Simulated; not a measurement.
According to PBE (plane waves, PAW), MgTe in the zinc blende structure (F-43m) relaxes to a = 6.509 Å. Mg has 4 nearest neighbours from 2.82 Å (tetrahedral); Te has 4 nearest neighbours from 2.82 Å (tetrahedral). Its formation energy from the elements is -0.88 eV/atom, with no fitted shifts.

It is gapped at this level: 2.33 eV (direct). The valence maximum lies at Γ and the conduction minimum at Γ.

Measured, for comparison: gap (eV) 3.67 [0 K or low temperature; 2 K; as given in arXiv:1206.3780] against 2.33 (no spin–orbit coupling). The calculation is for a static lattice.

The cell was relaxed with PBE under the symmetry of its start. The references are the lowest solids computed at this level, not always the standard phases. Spin–orbit coupling is left out wherever it is not named.

Potentials: the later of the program's two PAW sets.
